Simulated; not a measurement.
Question: BN (wurtzite, space group No. 186) is relaxed with the unnamed program at the PBE level (PAW). What lattice parameters of the conventional cell result?

Answer: a = 2.554 Å, c = 4.224 Å.

Question: Is it a metal or does it have a gap at this level?

Answer: A gap of 5.22 eV, indirect.

Measured, for comparison: a (Å) 2.550 [temperature not stated; as given in K. Doll, J. C. Schön, M. Jansen, Physical Review B (2008), arXiv:0810.5476] against 2.554; c (Å) 4.200 [temperature not stated; as given in K. Doll, J. C. Schön, M. Jansen, Physical Review B (2008), arXiv:0810.5476] against 4.224. The calculation is for a static lattice.

Space group P6_3mc (wurtzite). The cell was relaxed with PBE under the symmetry of its start.

Potentials: the earlier of the program's two PAW sets.
